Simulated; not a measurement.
System: chalcopyrite ZnSiP2. Method: PBE-D4 (plane waves, PAW).

Settings: plane-wave cutoff 520 eV, 10×10×10 k mesh, Fermi–Dirac smearing 0.01 eV, scalar-relativistic PAW data made under PBE.

Cell (relaxed at this level):

```
CELL_PARAMETERS angstrom
     -2.67764     2.67764     5.21116
      2.67764    -2.67764     5.21116
      2.67764     2.67764    -5.21116
ATOMIC_POSITIONS crystal
  Zn 0.00000 0.00000 0.00000
  Zn 0.75000 0.25000 0.50000
  Si 0.50000 0.50000 0.00000
  Si 0.25000 0.75000 0.50000
  P  0.87500 0.85901 0.48401
  P  0.14099 0.62500 0.01599
  P  0.37500 0.39099 0.51599
  P  0.60901 0.12500 0.98401
```

### Question
Give the computed bulk modulus, band gap and pressure derivative B′ of the bulk modulus.

### Answer

* **bulk modulus**: 92.9 GPa
* **band gap**: 1.28 eV (direct)
* **pressure derivative B′ of the bulk modulus**: 4.5

Measured, for comparison: band gap 2.1 eV (temperature not stated, not corrected to a static lattice, single crystal, optical, our sources range from 2.07 to 2.30; as tabulated in Martinez et al. (2015), arXiv:1506.05371). Computed (rounded) less measured: band gap -0.82 eV (-0.79 eV to -1.02 eV over the range).

Note: the bulk modulus comes from volumes at which shape and atoms were relaxed.

Static lattice: no zero-point or thermal effects.

The program is a quantum-chemistry and plane-wave code.
